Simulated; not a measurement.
# SiH+ (triplet): correlated methods under varied settings at distance Si1–H2 = 1.547 Å

Aim: run SiH+ (triplet) at one geometry under a spread of methods and options, and see what each costs and gives.

Program: an electronic-structure code, Gaussian basis. Level of theory: the settings change from run to run. These are calculated values, not measurements.

17 further runs of the same task are left out: 2 for a known fault of the program, 12 that didn't finish, 3 set aside as unsound or not needed.

### 1 The system

The geometry derives from a PBE0/def2-TZVP stationary point (not a proven minimum). One bond is set to the value named and the two fragments are kept rigid.

2 atoms, charge 1, spin multiplicity 3.

Atoms are counted from 1 here; the program's logs count them from 0.

Bond lengths: Si1–H2 1.547 Å.

As a file:

```
Si    0.0000    0.0000    0.0000
H     0.0000    0.0000    1.5472
```

### 2 BCCD(T)/6-31++G**

in.yaml reads:

```yaml
crystal:
  periodic: [false, false, false]
  atoms:
    - {symbol: Si, position_ang: [0.000000, 0.000000, 0.000000]}
    - {symbol: H, position_ang: [0.000000, 0.000000, 1.547200]}
basis:
  gaussian: {orbitals: "6-31++G**"}
total_charge: 1
magnetization: {spin_polarized: true, initial_magnetization: 2}
hamiltonian: {xc: {name: r2SCAN}}
correlation: {method: bccd_t, electrons: outside_noble_gas}
```

On the command line:

```
dft run in.yaml --threads 1 --pin off --events-out ev --progress --plain --max-ram 2393MiB
```

The program printed:

```text
Functional definition: r2SCAN
  name "r2SCAN"
  cite "Furness, Kaplan, Ning, Perdew & Sun, J. Phys. Chem. Lett. 11, 8208 (2020) doi:10.1021/acs.jpclett.0c02405"
  cite "Furness, Kaplan, Ning, Perdew & Sun, J. Phys. Chem. Lett. 11, 9248 (2020) doi:10.1021/acs.jpclett.0c03077"
  parent r2scan
  parameter k0 = 0.174
  parameter k1 = 0.065
  parameter a1 = 4.9479
  exchange = r2scan_x(k0 = k0, k1 = k1, a1 = a1)
  correlation = r2scan_c
248 factors; integrals over basis functions are off by at most 7.0e-4 eV
mean field evaluation 1: about -7879.0533 eV, gradient 7.5e0 eV
mean field evaluation 2: about -7879.0489 eV, gradient 7.5e0 eV
mean field evaluation 4: about -7879.5613 eV, gradient 1.1e0 eV
mean field evaluation 8: about -7879.5736 eV, gradient 6.9e-3 eV
mean field evaluation 16: about -7879.5736 eV, gradient 2.4e-6 eV
mean field evaluation 32: about -7879.5736 eV, gradient 2.3e-6 eV
mean field -7879.57364897 eV, -289.5689906329 hartree, gradient 2.3e-6 eV, S^2 2.006527; 4 other end points of the search recorded, 0 dependent functions left out
5 core orbitals not correlated: weight in the atoms' cores, before any rotation towards them, 1.000 or more for the frozen orbitals, at most 0.000 for the correlated occupied ones
reference -7866.18989277 eV, -289.0771466643 hartree; 3, 1 occupied and 21, 23 virtual orbitals, 248 factors
second order -1.12848120 eV of doubles, -0.04486737 eV of singles
cycle   1  -1.41929620 eV  change   -2.5e-1 eV  update   4.3e-2
cycle   2  -1.53812330 eV  change   -1.2e-1 eV  update   1.9e-2
cycle   3  -1.54874432 eV  change   -1.1e-2 eV  update   6.4e-3
cycle   4  -1.55168938 eV  change   -2.9e-3 eV  update   2.2e-3
cycle   5  -1.55111009 eV  change    5.8e-4 eV  update   1.0e-3
cycle   6  -1.55152760 eV  change   -4.2e-4 eV  update   3.8e-4
cycle   7  -1.55159269 eV  change   -6.5e-5 eV  update   9.5e-5
cycle   8  -1.55155136 eV  change    4.1e-5 eV  update   2.7e-5
cycle   9  -1.55156949 eV  change   -1.8e-5 eV  update   8.2e-6
cycle  10  -1.55156501 eV  change    4.5e-6 eV  update   2.4e-6
perturbative correction -0.02916695 eV, -0.0010718657 hartree
Total energy: -7867.77062474 eV, -289.1352374926 hartree
```

Run time: 2 s. Hardware: 1 thread of Intel Xeon Platinum 8259CL at 2.50GHz, shared host.

From the report: ⟨S²⟩ of the determinant 2.007 (pure triplet: 2.00); correlation -1.5807 eV; largest double amplitude 0.07.

### 3 MP2 on UHF/def2-SVP

in.yaml reads:

```yaml
crystal:
  periodic: [false, false, false]
  atoms:
    - {symbol: Si, position_ang: [0.000000, 0.000000, 0.000000]}
    - {symbol: H, position_ang: [0.000000, 0.000000, 1.547200]}
basis:
  gaussian: {orbitals: def2-SVP}
total_charge: 1
magnetization: {spin_polarized: true, initial_magnetization: 2}
correlation: {method: mp2, electrons: outside_noble_gas}
scf: {lower_state_search: full}
output: {forces: true}
```

Launched as before.

The program printed:

```text
Functional definition: HF
  name "HF"
  cite "Fock, Z. Phys. 61, 126 (1930) doi:10.1007/BF01340294"
  parent pbe
  exchange = exact_x
  correlation = 0
219 factors; integrals over basis functions are off by at most 1.4e-3 eV
mean field evaluation 1: about -7863.7232 eV, gradient 5.4e0 eV
mean field evaluation 2: about -7863.7234 eV, gradient 5.4e0 eV
mean field evaluation 4: about -7864.1318 eV, gradient 6.3e-1 eV
mean field evaluation 8: about -7864.1441 eV, gradient 2.2e-3 eV
mean field evaluation 16: about -7864.1441 eV, gradient 2.7e-6 eV
mean field evaluation 32: about -7862.7748 eV, gradient 1.4e1 eV
mean field -7864.14405743 eV, -289.0019636023 hartree, gradient 1.8e-6 eV, S^2 2.017015; 4 other end points of the search recorded, 0 dependent functions left out
5 core orbitals not correlated: weight in the atoms' cores, before any rotation towards them, 1.000 or more for the frozen orbitals, at most 0.000 for the correlated occupied ones
reference -7864.14405743 eV, -289.0019636023 hartree; 3, 1 occupied and 15, 17 virtual orbitals, 219 factors
second order -1.09946523 eV of doubles, -0.00000000 eV of singles
the calculation of the forces begins
Total energy: -7865.24352266 eV, -289.0423682043 hartree
Atom 0 at     0.000000     0.000000     0.000000 Å, force    -0.000000    -0.000000     0.351646 eV/Å
Atom 1 at     0.000000     0.000000     1.547200 Å, force    -0.000000    -0.000000    -0.351646 eV/Å
Dipole moment:     0.000000    -0.000000     0.027268 e Å
```

Run time: 0.24 s. Hardware: 1 thread of Intel Xeon Platinum 8259CL at 2.50GHz, shared host.

From the report: ⟨S²⟩ of the determinant 2.017 (pure triplet: 2.00).

### 4 MRCISD+Q(relaxed)(2,4)/6-31G*

in.yaml reads:

```yaml
crystal:
  periodic: [false, false, false]
  atoms:
    - {symbol: Si, position_ang: [0.000000, 0.000000, 0.000000]}
    - {symbol: H, position_ang: [0.000000, 0.000000, 1.547200]}
basis:
  gaussian: {orbitals: "6-31G*"}
total_charge: 1
magnetization: {spin_polarized: false, initial_magnetization: 2}
correlation: {method: fic_mrcisd_q_relaxed, electrons: all, active_space: {window: {electrons: 2, orbitals: 4}, states: [{multiplicity: 3, weights: [1, 0.5, 0.5, 1]}], root: 2}}
scf: {lower_state_search: full}
```

The command is unchanged.

The program printed:

```text
Functional definition: HF
  name "HF"
  cite "Fock, Z. Phys. 61, 126 (1930) doi:10.1007/BF01340294"
  parent pbe
  exchange = exact_x
  correlation = 0
317 factors; integrals over basis functions are off by at most 3.5e-8 eV
mean field evaluation 1: about -7865.7430 eV, gradient 4.9e0 eV
mean field evaluation 2: about -7865.7457 eV, gradient 4.9e0 eV
mean field evaluation 4: about -7866.0856 eV, gradient 8.8e-1 eV
mean field evaluation 8: about -7866.1219 eV, gradient 5.0e-4 eV
mean field evaluation 16: about -7866.1219 eV, gradient 1.3e-6 eV
mean field evaluation 32: about -7866.1159 eV, gradient 1.2e-1 eV
mean field evaluation 64: about -7866.1164 eV, gradient 8.5e-2 eV
mean field -7866.12192601 eV, -289.0746489320 hartree, gradient 1.2e-6 eV, S^2 2.000000; 6 other end points of the search recorded, 0 dependent functions left out
reference -7866.12192601 eV, -289.0746489320 hartree; 8, 6 occupied and 13, 15 virtual orbitals, 317 factors
state -7866.03106441 eV, -289.0713098299 hartree
state -7866.01942081 eV, -289.0708819352 hartree
state -7861.36968767 eV, -288.9000073943 hartree
state -7860.50790515 eV, -288.8683374708 hartree
contracted CI cycle   1: correlation 0.00000000 eV, 0.0000000000 hartree, residual 1.17e1 eV
contracted CI cycle   2: correlation -1.70470881 eV, -0.0626468933 hartree, residual 2.07e0 eV
contracted CI cycle   3: correlation -1.78402000 eV, -0.0655615256 hartree, residual 6.34e-1 eV
contracted CI cycle   4: correlation -1.79229093 eV, -0.0658654769 hartree, residual 1.83e-1 eV
contracted CI cycle   5: correlation -1.79315438 eV, -0.0658972078 hartree, residual 7.50e-2 eV
contracted CI cycle   6: correlation -1.79331407 eV, -0.0659030763 hartree, residual 2.92e-2 eV
contracted CI cycle   7: correlation -1.79332874 eV, -0.0659036154 hartree, residual 8.80e-3 eV
contracted CI cycle   8: correlation -1.79332988 eV, -0.0659036575 hartree, residual 2.42e-3 eV
contracted CI cycle   9: correlation -1.79332997 eV, -0.0659036608 hartree, residual 5.55e-4 eV
state -7866.03106441 eV, -289.0713098299 hartree; corrected -7867.91344645 eV, -289.1404860937 hartree
contracted CI cycle   1: correlation 0.00000000 eV, 0.0000000000 hartree, residual 1.17e1 eV
contracted CI cycle   2: correlation -1.71598675 eV, -0.0630613498 hartree, residual 2.08e0 eV
contracted CI cycle   3: correlation -1.79518356 eV, -0.0659717792 hartree, residual 6.31e-1 eV
contracted CI cycle   4: correlation -1.80330484 eV, -0.0662702304 hartree, residual 1.82e-1 eV
contracted CI cycle   5: correlation -1.80414764 eV, -0.0663012028 hartree, residual 7.44e-2 eV
contracted CI cycle   6: correlation -1.80430263 eV, -0.0663068985 hartree, residual 2.89e-2 eV
contracted CI cycle   7: correlation -1.80431695 eV, -0.0663074247 hartree, residual 8.85e-3 eV
contracted CI cycle   8: correlation -1.80431805 eV, -0.0663074652 hartree, residual 2.46e-3 eV
contracted CI cycle   9: correlation -1.80431813 eV, -0.0663074683 hartree, residual 5.42e-4 eV
state -7866.01942081 eV, -289.0708819352 hartree; corrected -7867.91410169 eV, -289.1405101733 hartree
contracted CI cycle   1: correlation 0.00000000 eV, 0.0000000000 hartree, residual 1.19e1 eV
contracted CI cycle   2: correlation -2.17858137 eV, -0.0800613885 hartree, residual 3.15e0 eV
contracted CI cycle   3: correlation -2.49358404 eV, -0.0916375234 hartree, residual 1.58e0 eV
contracted CI cycle   4: correlation -2.53696295 eV, -0.0932316688 hartree, residual 3.75e-1 eV
contracted CI cycle   5: correlation -2.53914222 eV, -0.0933117554 hartree, residual 1.02e-1 eV
contracted CI cycle   6: correlation -2.53927756 eV, -0.0933167291 hartree, residual 2.37e-2 eV
contracted CI cycle   7: correlation -2.53928390 eV, -0.0933169620 hartree, residual 5.07e-3 eV
contracted CI cycle   8: correlation -2.53928437 eV, -0.0933169794 hartree, residual 1.83e-3 eV
contracted CI cycle   9: correlation -2.53928442 eV, -0.0933169814 hartree, residual 7.59e-4 eV
state -7861.36968767 eV, -288.9000073943 hartree; corrected -7864.28710300 eV, -289.0072204298 hartree
contracted CI cycle   1: correlation 0.00000000 eV, 0.0000000000 hartree, residual 1.17e1 eV
contracted CI cycle   2: correlation -1.98745118 eV, -0.0730374838 hartree, residual 3.30e0 eV
contracted CI cycle   3: correlation -2.20656179 eV, -0.0810896502 hartree, residual 1.50e0 eV
contracted CI cycle   4: correlation -2.24243890 eV, -0.0824081096 hartree, residual 3.77e-1 eV
contracted CI cycle   5: correlation -2.24516062 eV, -0.0825081310 hartree, residual 1.07e-1 eV
contracted CI cycle   6: correlation -2.24538831 eV, -0.0825164984 hartree, residual 3.40e-2 eV
contracted CI cycle   7: correlation -2.24540493 eV, -0.0825171093 hartree, residual 8.91e-3 eV
contracted CI cycle   8: correlation -2.24540634 eV, -0.0825171611 hartree, residual 2.92e-3 eV
contracted CI cycle   9: correlation -2.24540653 eV, -0.0825171681 hartree, residual 1.33e-3 eV
contracted CI cycle  10: correlation -2.24540656 eV, -0.0825171690 hartree, residual 4.00e-4 eV
state -7860.50790515 eV, -288.8683374708 hartree; corrected -7863.05228593 eV, -288.9618417396 hartree
Total energy: -7864.28710300 eV, -289.0072204298 hartree
```

It took 2 s on 1 thread of Intel Xeon Platinum 8259CL at 2.50GHz, shared host.


### 5 BCCD(T)/cc-pVTZ-DK

in.yaml reads:

```yaml
crystal:
  periodic: [false, false, false]
  atoms:
    - {symbol: Si, position_ang: [0.000000, 0.000000, 0.000000]}
    - {symbol: H, position_ang: [0.000000, 0.000000, 1.547200]}
basis:
  gaussian: {orbitals: cc-pVTZ-DK}
total_charge: 1
magnetization: {spin_polarized: true, initial_magnetization: 2}
hamiltonian: {xc: {name: r2SCAN}}
correlation: {method: bccd_t, electrons: outside_noble_gas, diis_vectors: 2}
output: {forces: true}
```

The command is unchanged.

The program printed:

```text
Functional definition: r2SCAN
  name "r2SCAN"
  cite "Furness, Kaplan, Ning, Perdew & Sun, J. Phys. Chem. Lett. 11, 8208 (2020) doi:10.1021/acs.jpclett.0c02405"
  cite "Furness, Kaplan, Ning, Perdew & Sun, J. Phys. Chem. Lett. 11, 9248 (2020) doi:10.1021/acs.jpclett.0c03077"
  parent r2scan
  parameter k0 = 0.174
  parameter k1 = 0.065
  parameter a1 = 4.9479
  exchange = r2scan_x(k0 = k0, k1 = k1, a1 = a1)
  correlation = r2scan_c
280 factors; integrals over basis functions are off by at most 7.1e-4 eV
mean field evaluation 1: about -7896.1189 eV, gradient 8.5e0 eV
mean field evaluation 2: about -7896.1155 eV, gradient 8.5e0 eV
mean field evaluation 4: about -7896.7425 eV, gradient 1.4e0 eV
mean field evaluation 8: about -7896.7599 eV, gradient 8.8e-3 eV
mean field evaluation 16: about -7896.7599 eV, gradient 1.4e-6 eV
mean field evaluation 32: about -7896.7582 eV, gradient 2.4e-1 eV
mean field -7896.75990610 eV, -290.2005739330 hartree, gradient 1.4e-6 eV, S^2 2.008584; 4 other end points of the search recorded, 0 dependent functions left out
5 core orbitals not correlated: weight in the atoms' cores, before any rotation towards them, 1.000 or more for the frozen orbitals, at most 0.000 for the correlated occupied ones
reference -7883.23572507 eV, -289.7035694472 hartree; 3, 1 occupied and 40, 42 virtual orbitals, 280 factors
second order -1.44736394 eV of doubles, -0.05612307 eV of singles
cycle   1  -1.77158299 eV  change   -2.7e-1 eV  update   4.6e-2
cycle   2  -1.89854815 eV  change   -1.3e-1 eV  update   1.9e-2
cycle   3  -1.90814885 eV  change   -9.6e-3 eV  update   6.1e-3
cycle   4  -1.91030834 eV  change   -2.2e-3 eV  update   2.3e-3
cycle   5  -1.91026250 eV  change    4.6e-5 eV  update   1.1e-3
cycle   6  -1.91044431 eV  change   -1.8e-4 eV  update   4.9e-4
cycle   7  -1.91055865 eV  change   -1.1e-4 eV  update   2.0e-4
cycle   8  -1.91066771 eV  change   -1.1e-4 eV  update   6.6e-5
cycle   9  -1.91069900 eV  change   -3.1e-5 eV  update   2.3e-5
cycle  10  -1.91070980 eV  change   -1.1e-5 eV  update   7.7e-6
cycle  11  -1.91071245 eV  change   -2.6e-6 eV  update   3.2e-6
cycle  12  -1.91071337 eV  change   -9.2e-7 eV  update   1.3e-6
cycle  13  -1.91071340 eV  change   -3.1e-8 eV  update   6.3e-7
perturbative correction -0.05228723 eV, -0.0019215202 hartree
the calculation of the forces begins
Total energy: -7885.19872570 eV, -289.7757083898 hartree
Relativity: scalar
Atom 0 at     0.000000     0.000000     0.000000 Å, force     0.000000    -0.000000    -0.033163 eV/Å
Atom 1 at     0.000000     0.000000     1.547200 Å, force    -0.000000     0.000000     0.033163 eV/Å
Dipole moment:    -0.000000     0.000000     0.047623 e Å
```

Wall time 5.5 s (1 thread of Intel Xeon Platinum 8259CL at 2.50GHz, shared host).

From the report: ⟨S²⟩ of the determinant 2.009 (pure triplet: 2.00); correlation -1.9630 eV; largest double amplitude 0.08.

### 6 BCCD(T) on ROHF/x2c-TZVPPall

in.yaml reads:

```yaml
crystal:
  periodic: [false, false, false]
  atoms:
    - {symbol: Si, position_ang: [0.000000, 0.000000, 0.000000]}
    - {symbol: H, position_ang: [0.000000, 0.000000, 1.547200]}
basis:
  gaussian: {orbitals: x2c-TZVPPall}
total_charge: 1
magnetization: {spin_polarized: false, initial_magnetization: 2}
correlation: {method: bccd_t, electrons: outside_noble_gas}
output: {forces: true}
```

The command is unchanged.

The program printed:

```text
Functional definition: HF
  name "HF"
  cite "Fock, Z. Phys. 61, 126 (1930) doi:10.1007/BF01340294"
  parent pbe
  exchange = exact_x
  correlation = 0
320 factors; integrals over basis functions are off by at most 7.1e-4 eV
mean field evaluation 1: about -7882.6709 eV, gradient 7.1e0 eV
mean field evaluation 2: about -7882.6745 eV, gradient 7.1e0 eV
mean field evaluation 4: about -7883.0779 eV, gradient 1.1e0 eV
mean field evaluation 8: about -7883.1362 eV, gradient 5.6e-2 eV
mean field evaluation 16: about -7883.0707 eV, gradient 1.1e0 eV
mean field evaluation 32: about -7883.1378 eV, gradient 5.6e-1 eV
mean field -7883.13619601 eV, -289.6999118216 hartree, gradient 1.2e-6 eV, S^2 2.000000; 2 other end points of the search recorded, 0 dependent functions left out
mean field evaluation 64: about -7883.2656 eV, gradient 1.6e-1 eV
5 core orbitals not correlated: weight in the atoms' cores, before any rotation towards them, 1.000 or more for the frozen orbitals, at most 0.000 for the correlated occupied ones
reference -7883.13619601 eV, -289.6999118216 hartree; 3, 1 occupied and 48, 50 virtual orbitals, 320 factors
second order -1.37963466 eV of doubles, -0.05868881 eV of singles
cycle   1  -1.75199983 eV  change   -3.1e-1 eV  update   5.5e-2
cycle   2  -1.92085295 eV  change   -1.7e-1 eV  update   3.1e-2
cycle   3  -1.93643637 eV  change   -1.6e-2 eV  update   1.5e-2
cycle   4  -1.93928249 eV  change   -2.8e-3 eV  update   5.4e-3
cycle   5  -1.93549488 eV  change    3.8e-3 eV  update   1.8e-3
cycle   6  -1.93577935 eV  change   -2.8e-4 eV  update   5.2e-4
cycle   7  -1.93585535 eV  change   -7.6e-5 eV  update   1.7e-4
cycle   8  -1.93571906 eV  change    1.4e-4 eV  update   4.2e-5
cycle   9  -1.93576085 eV  change   -4.2e-5 eV  update   1.3e-5
cycle  10  -1.93575626 eV  change    4.6e-6 eV  update   3.9e-6
cycle  11  -1.93575572 eV  change    5.4e-7 eV  update   1.1e-6
perturbative correction -0.05244913 eV, -0.0019274699 hartree
the calculation of the forces begins
Total energy: -7885.12440085 eV, -289.7729770020 hartree
Relativity: scalar
Atom 0 at     0.000000     0.000000     0.000000 Å, force     0.000000     0.000000     0.025048 eV/Å
Atom 1 at     0.000000     0.000000     1.547200 Å, force     0.000000    -0.000000    -0.025048 eV/Å
Dipole moment:    -0.000000    -0.000000     0.046574 e Å
```

It took 4.1 s on 1 thread of Intel Xeon Platinum 8259CL at 2.50GHz, shared host.

From the report: correlation -1.9882 eV; largest double amplitude 0.08.

### 7 CCSDTQ on UHF/6-31G*

in.yaml reads:

```yaml
crystal:
  periodic: [false, false, false]
  atoms:
    - {symbol: Si, position_ang: [0.000000, 0.000000, 0.000000]}
    - {symbol: H, position_ang: [0.000000, 0.000000, 1.547200]}
basis:
  gaussian: {orbitals: "6-31G*"}
total_charge: 1
magnetization: {spin_polarized: true, initial_magnetization: 2}
correlation: {method: ccsdtq, electrons: outside_noble_gas}
scf: {lower_state_search: full}
output: {forces: true}
```

Launched as before.

The program printed:

```text
Functional definition: HF
  name "HF"
  cite "Fock, Z. Phys. 61, 126 (1930) doi:10.1007/BF01340294"
  parent pbe
  exchange = exact_x
  correlation = 0
317 factors; integrals over basis functions are off by at most 3.5e-8 eV
mean field evaluation 1: about -7865.8250 eV, gradient 5.3e0 eV
mean field evaluation 2: about -7865.8285 eV, gradient 5.3e0 eV
mean field evaluation 4: about -7866.2161 eV, gradient 6.1e-1 eV
mean field evaluation 8: about -7866.2295 eV, gradient 5.4e-2 eV
mean field evaluation 16: about -7866.2204 eV, gradient 2.7e-1 eV
mean field evaluation 32: about -7724.8838 eV, gradient 4.3e1 eV
mean field evaluation 64: about -7866.2296 eV, gradient 2.2e-4 eV
mean field -7866.22964439 eV, -289.0786075093 hartree, gradient 1.1e-6 eV, S^2 2.015823; 4 other end points of the search recorded, 0 dependent functions left out
5 core orbitals not correlated: weight in the atoms' cores, before any rotation towards them, 1.000 or more for the frozen orbitals, at most 0.000 for the correlated occupied ones
reference -7866.22964439 eV, -289.0786075093 hartree; 3, 1 occupied and 13, 15 virtual orbitals, 317 factors
second order -0.92714582 eV of doubles, -0.00000000 eV of singles
cycle   1  -1.18828514 eV  change   -2.6e-1 eV  update   5.2e-2
cycle   2  -1.37838280 eV  change   -1.9e-1 eV  update   2.8e-2
cycle   3  -1.40184601 eV  change   -2.3e-2 eV  update   9.9e-3
cycle   4  -1.40645508 eV  change   -4.6e-3 eV  update   3.5e-3
cycle   5  -1.40516219 eV  change    1.3e-3 eV  update   1.4e-3
cycle   6  -1.40539984 eV  change   -2.4e-4 eV  update   4.0e-4
cycle   7  -1.40561659 eV  change   -2.2e-4 eV  update   9.6e-5
cycle   8  -1.40547369 eV  change    1.4e-4 eV  update   2.6e-5
cycle   9  -1.40549492 eV  change   -2.1e-5 eV  update   6.7e-6
cycle  10  -1.40549555 eV  change   -6.3e-7 eV  update   1.8e-6
cycle  11  -1.40549609 eV  change   -5.4e-7 eV  update   6.0e-7
cycle  12  -1.40549596 eV  change    1.3e-7 eV  update   1.9e-7
the calculation of the forces begins
Total energy: -7867.63514035 eV, -289.1302585331 hartree
Atom 0 at     0.000000     0.000000     0.000000 Å, force     0.000000     0.000000    -0.040924 eV/Å
Atom 1 at     0.000000     0.000000     1.547200 Å, force    -0.000000    -0.000000     0.040924 eV/Å
Dipole moment:     0.000000    -0.000000     0.050551 e Å
```

Run time: 42 s. Hardware: 1 thread of Intel Xeon Platinum 8259CL at 2.50GHz, shared host; peak memory 0.36 GiB.

From the report: ⟨S²⟩ of the determinant 2.016 (pure triplet: 2.00); correlation -1.4055 eV; T1 0.027; largest double amplitude 0.10.

### 8 All runs side by side

```csv
level,correlated,functions,energy (eV),time
BCCD(T)/6-31++G** (on r2SCAN orbitals),outside noble gas,29,-7867.7706,2 s
MP2 on UHF/def2-SVP,outside noble gas,23,-7865.2435,0.24 s
"MRCISD+Q(relaxed)(2,4)/6-31G* (excited root 2 of an average)",all,21,-7864.2871,2 s
BCCD(T)/cc-pVTZ-DK (on r2SCAN orbitals),outside noble gas,48,-7885.1987,5.5 s
BCCD(T) on ROHF/x2c-TZVPPall,outside noble gas,56,-7885.1244,4.1 s
CCSDTQ on UHF/6-31G*,outside noble gas,21,-7867.6351,42 s
```

### 9 Outcome

| quantity | value |
| --- | --- |
| runs | 6 |
| quickest | MP2 on UHF/def2-SVP, 0.24 s |
| slowest | CCSDTQ on UHF/6-31G*, 42 s |

**Reading.** Total energies in different bases, with other cores or another treatment of relativity can't be set against each other. CCSDTQ on UHF/6-31G* took 173 times as long as MP2 on UHF/def2-SVP; the jobs differ in more than the method.
